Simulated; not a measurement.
**AlBHF (quintet): one geometry, many settings**

Aim: run AlBHF (quintet) at one geometry under a spread of methods and options, and see what each costs and gives.

Method: the settings change from run to run; program: unnamed code, Gaussian basis.

26 further runs of the same task are left out: 9 that didn't finish, 17 set aside as unsound or not needed.

### 1 The geometry

The geometry is a PBE0/def2-TZVP stationary point (not a proven minimum) of the parent state, kept for this charge and spin.

4 atoms, charge 0, spin multiplicity 5.

Atoms are counted from 1 here; the program's logs count them from 0.

Bond lengths: Al1–B2 2.110 Å, B2–F3 1.327 Å, B2–H4 1.205 Å. Angles: Al1–B2–F3 126.1°, Al1–B2–H4 112.4°, F3–B2–H4 121.5°.

### 2 BCCD on ROHF/6-31G

The input, in.yaml:

```yaml
crystal:
  periodic: [false, false, false]
  atoms:
    - {symbol: Al, position_ang: [0.000000, -0.075183, 1.427166]}
    - {symbol: B, position_ang: [0.000000, 0.523760, -0.596061]}
    - {symbol: F, position_ang: [0.000000, -0.282645, -1.649481]}
    - {symbol: H, position_ang: [0.000000, 1.722317, -0.719901]}
basis:
  gaussian: {orbitals: 6-31G}
magnetization: {spin_polarized: false, initial_magnetization: 4}
correlation: {method: bccd, electrons: outside_noble_gas}
```

On the command line:

```console
> dft run in.yaml --threads 1 --pin off --events-out ev --progress --plain --max-ram 2393MiB
```

Standard output:

```text
Functional definition: HF
  name "HF"
  cite "Fock, Z. Phys. 61, 126 (1930) doi:10.1007/BF01340294"
  parent pbe
  exchange = exact_x
  correlation = 0
371 factors; integrals over basis functions are off by at most 2.5e-4 eV
mean field evaluation 1: about -9968.1658 eV, gradient 2.0e1 eV
mean field evaluation 2: about -9968.1713 eV, gradient 2.0e1 eV
mean field evaluation 4: about -9970.3612 eV, gradient 3.1e0 eV
mean field evaluation 8: about -9970.5388 eV, gradient 3.1e-1 eV
mean field evaluation 16: about -9970.5421 eV, gradient 6.3e-6 eV
mean field evaluation 32: about -9968.5034 eV, gradient 4.7e-2 eV
mean field evaluation 64: about -9962.0274 eV, gradient 1.8e-2 eV
mean field evaluation 96: about -9962.0274 eV, gradient 9.0e-4 eV
mean field -9970.54214637 eV, -366.4106656029 hartree, gradient 6.3e-6 eV, S^2 6.000000; 1 other end points of the search recorded, 0 dependent functions left out
mean field evaluation 128: about -9970.5511 eV, gradient 4.6e-1 eV
determinant -9970.54214637 eV, -366.4106656029 hartree, with singles and doubles -9975.79790976 eV, -366.6038113449 hartree
determinant -9968.50343067 eV, -366.3357441829 hartree, with singles and doubles -9973.65207997 eV, -366.5249535547 hartree
7 core orbitals not correlated: weight in the atoms' cores, before any rotation towards them, 1.000 or more for the frozen orbitals, at most 0.000 for the correlated occupied ones
reference -9970.54214637 eV, -366.4106656029 hartree; 9, 5 occupied and 17, 21 virtual orbitals, 371 factors
second order -4.90068279 eV of doubles, -0.01827182 eV of singles
cycle   1  -5.22605721 eV  change    3.0e-2 eV  update   1.7e-2
cycle   2  -5.22134259 eV  change    4.7e-3 eV  update   5.6e-3
cycle   3  -5.22404538 eV  change   -2.7e-3 eV  update   3.0e-3
cycle   4  -5.22129711 eV  change    2.7e-3 eV  update   1.7e-3
cycle   5  -5.22262114 eV  change   -1.3e-3 eV  update   9.6e-4
cycle   6  -5.22281071 eV  change   -1.9e-4 eV  update   3.6e-4
cycle   7  -5.22271282 eV  change    9.8e-5 eV  update   1.2e-4
cycle   8  -5.22272766 eV  change   -1.5e-5 eV  update   4.9e-5
cycle   9  -5.22272658 eV  change    1.1e-6 eV  update   2.0e-5
cycle  10  -5.22271862 eV  change    8.0e-6 eV  update   9.3e-6
Total energy: -9975.76486499 eV, -366.6025969721 hartree
```

It took 1.2 s on 1 thread of Arm Neoverse V1, shared host.

From the report: correlation -5.2227 eV; largest double amplitude 0.06.

### 3 CASCI(6,5)/6-31G

in.yaml, as its differences from that of step 2:

```diff
@@ -10,2 +10,4 @@
 magnetization: {spin_polarized: false, initial_magnetization: 4}
-correlation: {method: bccd, electrons: outside_noble_gas}
+correlation: {active_space: {window: {electrons: 6, orbitals: 5}, fixed_orbitals: true, states: [{multiplicity: 5, weights: [0.5, 1]}]}}
+scf: {lower_state_search: full}
+output: {forces: true}
```

The command is unchanged.

Standard output:

```text
Functional definition: HF
  name "HF"
  cite "Fock, Z. Phys. 61, 126 (1930) doi:10.1007/BF01340294"
  parent pbe
  exchange = exact_x
  correlation = 0
676 factors; integrals over basis functions are off by at most 2.3e-7 eV
mean field evaluation 1: about -9968.1655 eV, gradient 2.0e1 eV
mean field evaluation 2: about -9968.1713 eV, gradient 2.0e1 eV
mean field evaluation 4: about -9970.3612 eV, gradient 3.1e0 eV
mean field evaluation 8: about -9970.5390 eV, gradient 3.1e-1 eV
mean field evaluation 16: about -9970.5423 eV, gradient 6.3e-6 eV
mean field evaluation 32: about -9885.3112 eV, gradient 1.5e2 eV
mean field evaluation 64: about -9901.7062 eV, gradient 1.0e2 eV
mean field evaluation 96: about -9955.0833 eV, gradient 4.2e1 eV
mean field evaluation 128: about -9970.5423 eV, gradient 1.9e-6 eV
mean field evaluation 160: about -9970.5423 eV, gradient 2.4e-3 eV
mean field -9970.54234968 eV, -366.4106730746 hartree, gradient 6.3e-6 eV, S^2 6.000000; 5 other end points of the search recorded, 0 dependent functions left out
reference -9970.54234968 eV, -366.4106730746 hartree; 16, 12 occupied and 17, 21 virtual orbitals, 676 factors
state -9970.54234968 eV, -366.4106730746 hartree
state -9964.16381951 eV, -366.1762664141 hartree
the calculation of the forces begins
Total energy: -9966.28999623 eV, -366.2544019676 hartree
Atom 0 at     0.000000    -0.075183     1.427166 Å, force     0.000000    -0.092719    -0.204931 eV/Å
Atom 1 at     0.000000     0.523760    -0.596061 Å, force    -0.000000    -3.354563     4.321522 eV/Å
Atom 2 at     0.000000    -0.282645    -1.649481 Å, force    -0.000000    -0.015392    -2.100305 eV/Å
Atom 3 at     0.000000     1.722317    -0.719901 Å, force    -0.000000     3.462674    -2.016286 eV/Å
Dipole moment:    -0.000000     0.555144    -0.009596 e Å
```

Wall time 1.3 s (1 thread of Arm Neoverse V1, shared host).

From the report: 4 determinants; active occupations (of the averaged states) 1.67, 1.33, 1.00, 1.00, 1.00.

### 4 BCCD on ROHF/def2-SVP

The input, in.yaml:

```yaml
crystal:
  periodic: [false, false, false]
  atoms:
    - {symbol: Al, position_ang: [0.000000, -0.075183, 1.427166]}
    - {symbol: B, position_ang: [0.000000, 0.523760, -0.596061]}
    - {symbol: F, position_ang: [0.000000, -0.282645, -1.649481]}
    - {symbol: H, position_ang: [0.000000, 1.722317, -0.719901]}
basis:
  gaussian: {orbitals: def2-SVP}
magnetization: {spin_polarized: false, initial_magnetization: 4}
correlation: {method: bccd, electrons: outside_noble_gas, diis_vectors: 2}
output: {forces: true}
```

Launched as before.

Standard output:

```text
Functional definition: HF
  name "HF"
  cite "Fock, Z. Phys. 61, 126 (1930) doi:10.1007/BF01340294"
  parent pbe
  exchange = exact_x
  correlation = 0
480 factors; integrals over basis functions are off by at most 1.4e-3 eV
mean field evaluation 1: about -9964.9971 eV, gradient 2.1e1 eV
mean field evaluation 2: about -9965.0504 eV, gradient 2.1e1 eV
mean field evaluation 4: about -9967.2638 eV, gradient 3.5e0 eV
mean field evaluation 8: about -9967.4878 eV, gradient 5.6e-1 eV
mean field evaluation 16: about -9967.5006 eV, gradient 3.3e-5 eV
mean field evaluation 32: about -9965.5253 eV, gradient 1.2e0 eV
mean field evaluation 64: about -9963.9715 eV, gradient 4.0e0 eV
mean field -9967.50057524 eV, -366.2988899254 hartree, gradient 1.6e-6 eV, S^2 6.000000; 1 other end points of the search recorded, 0 dependent functions left out
determinant -9967.50057524 eV, -366.2988899254 hartree, with singles and doubles -9975.53650956 eV, -366.5942050650 hartree
determinant -9965.53754520 eV, -366.2267499021 hartree, with singles and doubles -9973.57497128 eV, -366.5221198628 hartree
7 core orbitals not correlated: weight in the atoms' cores, before any rotation towards them, 1.000 or more for the frozen orbitals, at most 0.000 for the correlated occupied ones
reference -9967.50057524 eV, -366.2988899254 hartree; 9, 5 occupied and 35, 39 virtual orbitals, 480 factors
second order -7.47700396 eV of doubles, -0.02386940 eV of singles
cycle   1  -8.00864168 eV  change    2.7e-2 eV  update   1.7e-2
cycle   2  -8.00568479 eV  change    3.0e-3 eV  update   5.7e-3
cycle   3  -8.00759019 eV  change   -1.9e-3 eV  update   3.3e-3
cycle   4  -8.00458703 eV  change    3.0e-3 eV  update   2.0e-3
cycle   5  -8.00655238 eV  change   -2.0e-3 eV  update   1.1e-3
cycle   6  -8.00622004 eV  change    3.3e-4 eV  update   5.3e-4
cycle   7  -8.00636695 eV  change   -1.5e-4 eV  update   2.4e-4
cycle   8  -8.00632963 eV  change    3.7e-5 eV  update   1.2e-4
cycle   9  -8.00634418 eV  change   -1.5e-5 eV  update   6.0e-5
cycle  10  -8.00632725 eV  change    1.7e-5 eV  update   4.5e-5
cycle  11  -8.00632892 eV  change   -1.7e-6 eV  update   2.6e-5
cycle  12  -8.00632589 eV  change    3.0e-6 eV  update   1.5e-5
cycle  13  -8.00632883 eV  change   -2.9e-6 eV  update   8.3e-6
cycle  14  -8.00632700 eV  change    1.8e-6 eV  update   3.5e-6
cycle  15  -8.00632787 eV  change   -8.8e-7 eV  update   2.4e-6
cycle  16  -8.00632775 eV  change    1.3e-7 eV  update   1.4e-6
cycle  17  -8.00632819 eV  change   -4.5e-7 eV  update   9.3e-7
the calculation of the forces begins
Total energy: -9975.50690343 eV, -366.5931170596 hartree
Atom 0 at     0.000000    -0.075183     1.427166 Å, force     0.000000    -0.058600     0.670658 eV/Å
Atom 1 at     0.000000     0.523760    -0.596061 Å, force    -0.000000    -0.595776    -1.694219 eV/Å
Atom 2 at     0.000000    -0.282645    -1.649481 Å, force     0.000000     0.227900     0.616751 eV/Å
Atom 3 at     0.000000     1.722317    -0.719901 Å, force     0.000000     0.426477     0.406810 eV/Å
Dipole moment:    -0.000000     0.169580    -0.009957 e Å
```

Run time: 7.5 s. Hardware: 1 thread of Arm Neoverse V1, shared host.

From the report: correlation -8.0063 eV; largest double amplitude 0.06.

### 5 CCSD(T) on ROHF/def2-mTZVP

in.yaml, as its differences from that of step 4:

```diff
@@ -8,5 +8,4 @@
 basis:
-  gaussian: {orbitals: def2-SVP}
+  gaussian: {orbitals: def2-mTZVP}
 magnetization: {spin_polarized: false, initial_magnetization: 4}
-correlation: {method: bccd, electrons: outside_noble_gas, diis_vectors: 2}
-output: {forces: true}
+correlation: {method: ccsd_t, electrons: valence}
```

The command is unchanged.

Standard output:

```text
Functional definition: HF
  name "HF"
  cite "Fock, Z. Phys. 61, 126 (1930) doi:10.1007/BF01340294"
  parent pbe
  exchange = exact_x
  correlation = 0
550 factors; integrals over basis functions are off by at most 1.2e-3 eV
mean field evaluation 1: about -9970.9365 eV, gradient 2.3e1 eV
mean field evaluation 2: about -9970.9440 eV, gradient 2.3e1 eV
mean field evaluation 4: about -9973.4833 eV, gradient 3.7e0 eV
mean field evaluation 8: about -9973.7150 eV, gradient 6.8e-1 eV
mean field evaluation 16: about -9973.7316 eV, gradient 2.1e-6 eV
mean field evaluation 32: about -9971.7763 eV, gradient 4.1e-2 eV
mean field evaluation 64: about -9971.7763 eV, gradient 3.7e-3 eV
mean field -9973.73156886 eV, -366.5278747174 hartree, gradient 2.1e-6 eV, S^2 6.000000; 1 other end points of the search recorded, 0 dependent functions left out
mean field evaluation 96: about -9973.7721 eV, gradient 1.7e-4 eV
determinant -9973.73156886 eV, -366.5278747174 hartree, with singles and doubles -9981.67925683 eV, -366.8199468632 hartree
determinant -9971.77633209 eV, -366.4560210916 hartree, with singles and doubles -9979.75524621 eV, -366.7492407773 hartree
7 core orbitals not correlated: weight in the atoms' cores, before any rotation towards them, 1.000 or more for the frozen orbitals, at most 0.000 for the correlated occupied ones
reference -9973.73156886 eV, -366.5278747174 hartree; 9, 5 occupied and 47, 51 virtual orbitals, 550 factors
second order -7.52204414 eV of doubles, -0.02224127 eV of singles
cycle   1  -7.94973659 eV  change   -2.0e-3 eV  update   2.2e-3
cycle   2  -7.94998739 eV  change   -2.5e-4 eV  update   1.5e-3
cycle   3  -7.95032623 eV  change   -3.4e-4 eV  update   9.6e-4
cycle   4  -7.95061826 eV  change   -2.9e-4 eV  update   3.8e-4
cycle   5  -7.95124156 eV  change   -6.2e-4 eV  update   1.5e-4
cycle   6  -7.95141334 eV  change   -1.7e-4 eV  update   5.4e-5
cycle   7  -7.95143544 eV  change   -2.2e-5 eV  update   1.7e-5
cycle   8  -7.95142546 eV  change    1.0e-5 eV  update   7.6e-6
perturbative correction -0.24784695 eV, -0.0091082075 hartree
Total energy: -9981.93084127 eV, -366.8291924209 hartree
```

Wall time 4.7 s (1 thread of Arm Neoverse V1, shared host).

From the report: correlation -8.1993 eV; T1 0.030; largest double amplitude 0.06.

### 6 CCSDTQ/STO-3G

in.yaml, as its differences from that of step 5:

```diff
@@ -8,4 +8,6 @@
 basis:
-  gaussian: {orbitals: def2-mTZVP}
-magnetization: {spin_polarized: false, initial_magnetization: 4}
-correlation: {method: ccsd_t, electrons: valence}
+  gaussian: {orbitals: STO-3G}
+magnetization: {spin_polarized: true, initial_magnetization: 4}
+hamiltonian: {xc: {name: PBE}, pseudopotentials: {relativity: scalar}}
+correlation: {method: ccsdtq, electrons: outside_noble_gas}
+scf: {lower_state_search: full}
```

Same command.

Standard output:

```text
Functional definition: PBE
  name "PBE"
  cite "Perdew, Burke & Ernzerhof, Phys. Rev. Lett. 77, 3865 (1996) doi:10.1103/PhysRevLett.77.3865"
  parent pbe
  parameter kappa = 0.804
  parameter beta = 0.06672455060314922
  exchange = pbe_x(kappa = kappa, mu = beta*pi^2/3)
  correlation = pbe_c(beta = beta)
341 factors; integrals over basis functions are off by at most 2.6e-8 eV
mean field evaluation 1: about -9869.6699 eV, gradient 2.3e1 eV
mean field evaluation 2: about -9869.6351 eV, gradient 2.3e1 eV
mean field evaluation 4: about -9873.0336 eV, gradient 5.0e0 eV
mean field evaluation 8: about -9873.3608 eV, gradient 8.4e-2 eV
mean field evaluation 16: about -9871.5951 eV, gradient 4.3e0 eV
mean field evaluation 32: about -9871.8534 eV, gradient 2.6e-2 eV
mean field evaluation 64: about -9873.3607 eV, gradient 1.3e-1 eV
mean field evaluation 96: about -9873.3936 eV, gradient 4.3e-1 eV
mean field -9873.36087716 eV, -362.8393198313 hartree, gradient 2.9e-6 eV, S^2 6.000822; 8 other end points of the search recorded, 0 dependent functions left out
7 core orbitals not correlated: weight in the atoms' cores, before any rotation towards them, 0.999 or more for the frozen orbitals, at most 0.000 for the correlated occupied ones
reference -9852.75232616 eV, -362.0819695509 hartree; 9, 5 occupied and 4, 8 virtual orbitals, 341 factors
second order -2.24404377 eV of doubles, -0.67317607 eV of singles
cycle   1  -2.51816799 eV  change    3.1e-1 eV  update   1.3e-1
cycle   2  -2.88991158 eV  change   -3.7e-1 eV  update   8.0e-2
cycle   3  -3.02489954 eV  change   -1.3e-1 eV  update   2.4e-2
cycle   4  -3.07122319 eV  change   -4.6e-2 eV  update   1.5e-2
cycle   5  -3.07983476 eV  change   -8.6e-3 eV  update   7.2e-3
cycle   6  -3.07902881 eV  change    8.1e-4 eV  update   4.5e-3
cycle   7  -3.07846404 eV  change    5.6e-4 eV  update   1.6e-3
cycle   8  -3.07807277 eV  change    3.9e-4 eV  update   1.0e-3
cycle   9  -3.07752744 eV  change    5.5e-4 eV  update   4.8e-4
cycle  10  -3.07757703 eV  change   -5.0e-5 eV  update   3.0e-4
cycle  11  -3.07769313 eV  change   -1.2e-4 eV  update   1.7e-4
cycle  12  -3.07767300 eV  change    2.0e-5 eV  update   7.6e-5
cycle  13  -3.07763187 eV  change    4.1e-5 eV  update   4.3e-5
cycle  14  -3.07766289 eV  change   -3.1e-5 eV  update   2.9e-5
cycle  15  -3.07762797 eV  change    3.5e-5 eV  update   1.7e-5
cycle  16  -3.07760964 eV  change    1.8e-5 eV  update   8.9e-6
cycle  17  -3.07760871 eV  change    9.3e-7 eV  update   6.4e-6
cycle  18  -3.07761006 eV  change   -1.3e-6 eV  update   3.2e-6
cycle  19  -3.07761081 eV  change   -7.5e-7 eV  update   1.9e-6
cycle  20  -3.07761190 eV  change   -1.1e-6 eV  update   1.2e-6
cycle  21  -3.07761278 eV  change   -8.8e-7 eV  update   1.1e-6
Total energy: -9855.82993894 eV, -362.1950697346 hartree
Relativity: scalar
```

Wall time 57 s (1 thread of Arm Neoverse V1, shared host); peak memory 0.62 GiB.

From the report: ⟨S²⟩ of the determinant 6.001 (pure quintet: 6.00); correlation -3.0776 eV; T1 0.028; largest double amplitude 0.09. The orbitals are Kohn-Sham ones, so correlation energy and T1 don't compare with those on Hartree-Fock orbitals.

### 7 All runs side by side

```csv
level,correlated,functions,energy (eV),time
BCCD on ROHF/6-31G,outside noble gas,33,-9975.7649,1.2 s
"CASCI(6,5)/6-31G (mean of several states)",,33,-9966.2900,1.3 s
BCCD on ROHF/def2-SVP,outside noble gas,51,-9975.5069,7.5 s
CCSD(T) on ROHF/def2-mTZVP,valence,63,-9981.9308,4.7 s
"CCSDTQ/STO-3G (on PBE orbitals, relativity set)",outside noble gas,20,-9855.8299,57 s
```

### 8 Summary of results

```
quantity                                                  value
    runs                                                      5
quickest                              BCCD on ROHF/6-31G, 1.2 s
 slowest  CCSDTQ/STO-3G (on PBE orbitals, relativity set), 57 s
```

**Reading.** Total energies in different bases, with other cores or another treatment of relativity can't be set against each other. CCSDTQ/STO-3G (on PBE orbitals, relativity set) took 47 times as long as BCCD on ROHF/6-31G; the jobs differ in more than the method.
